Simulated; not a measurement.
Relaxed-ion elastic tensor of InSb (zinc blende, F-43m) in GPa (Voigt order), LDA (plane waves, PAW); density 5.86 g/cm³, 33.54 Å³ per atom.

```
      1     2     3     4     5     6
-  ----  ----  ----  ----  ----  ----
1  66.0  36.6  36.6   0.0   0.0   0.0
2  36.6  66.0  36.6   0.0   0.0   0.0
3  36.6  36.6  66.0   0.0   0.0   0.0
4   0.0   0.0   0.0  29.1   0.0   0.0
5   0.0   0.0   0.0   0.0  29.1   0.0
6   0.0   0.0   0.0   0.0   0.0  29.1
```

Question: Is the crystal mechanically stable?

Answer: Yes: the smallest eigenvalue of C is 29.1 GPa.

Question: Work out the Voigt, Reuss and Hill averages.

Answer: K_V = 46.4, K_R = 46.4, K_H = 46.4; G_V = 23.3, G_R = 20.9, G_H = 22.1 GPa.

Question: Give Young's modulus, Poisson's ratio, Pugh's ratio and the universal anisotropy index.

Answer: E = 9KG/(3K + G) = 57.3 GPa; ν = 0.29; K/G = 2.10 (ductile by the Pugh limit of 1.75); A_U = 5G_V/G_R + K_V/K_R − 6 = 0.58.

Question: Estimate the sound speeds and the Debye temperature.

Answer: v_l = √((K + 4G/3)/ρ) = 3600 m/s, v_t = √(G/ρ) = 1940 m/s, mean 2170 m/s; Θ = (h/k)(3n/4πV)^(1/3) v_m = 200 K.

Question: Give the Zener ratio and Young's modulus along [100], [110] and [111].

Answer: A = 2C44/(C11 − C12) = 1.98; 1/E = S11 − 2(S11 − S12 − S44/2)Γ with Γ = 0, 1/4, 1/3 gives 39.9, 60.0, 72.2 GPa.

Question: Solve the Christoffel equation for the three sound speeds along [100], [110], [111].

Answer: Eigenvalues of C_ijkl n_j n_l equal ρv². In km/s, slowest first: [100] 2.23, 2.23, 3.36; [110] 1.58, 2.23, 3.71; [111] 1.82, 1.82, 3.82.

The cell was relaxed with LDA under the symmetry of its start; phonons on a q-mesh show no instability. The measured gap is 0.26 eV (E0, Γ; static lattice; as given in arXiv:2302.06325), which this level misses. As this level gives no gap, shear constants depend on the k-mesh and smearing (Fermi–Dirac, 0.1 eV here). Scalar-relativistic: spin–orbit coupling is off unless named, which matters more the heavier the elements.

Potentials: the later of the program's two PAW sets.
